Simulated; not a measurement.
## Property card for Ta

Ta:
```
Ta
1.0
   -1.64281     1.64281     1.64281
    1.64281    -1.64281     1.64281
    1.64281     1.64281    -1.64281
Ta
1
Direct
  0.00000   0.00000   0.00000
```

Space group Im-3m (No. 229), bcc (W type); conventional cell a = b = c = 3.2856 Å, α = β = γ = 90.00°.

Method: DFT-PBE+D3(BJ) with PAW potentials. Structure relaxed to zero pressure with the same functional. Other levels are named where they apply.

**Cell and energy**

```yaml
volume_per_atom: 17.73 Å³
density: 16.94 g/cm³
```

**Electronic structure**

```yaml
electronic_character: metallic (no gap)
Density of states at the Fermi level: 1.3 states/eV per atom (mean over ±0.08 eV)
```

Measured values beside these (the calculation is for a static lattice, so differences also hold thermal and zero-point effects unless the basis says static lattice):

| quantity | measured | PBE+D3(BJ) | basis and source |
|---|---|---|---|
| a (Å) | 3.299 | 3.286 | static lattice; 0 K; static lattice: zero-point anharmonic expansion removed; as given in Daniel Mejia-Rodriguez, S. B. Trickey, Physical review. B. (2018), arXiv:1807.09216 |

Symmetry was held in the PBE+D3(BJ) relaxation. No spin polarisation was allowed. The pairwise dispersion correction was not fitted to metals. Scalar-relativistic: spin–orbit coupling is off unless named, which matters more the heavier the elements.

Potentials: the later of the program's two PAW sets.
